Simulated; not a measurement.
Cu (fcc (Cu type), Fm-3m) is relaxed with PBE (plane waves, PAW). What lattice parameters of the conventional cell result?

a = 3.628 Å.

Measured, for comparison: a (Å) 3.595 [static lattice; 0 K; as given in Gábor I. Csonka, John P. Perdew, Adrienn Ruzsinszky et al., Physical Review B (2009), arXiv:0903.4037] against 3.628. The calculation is for a static lattice.

The cell was relaxed with PBE under the symmetry of its start. No spin polarisation was allowed.

Potentials: the earlier of the program's two PAW sets.
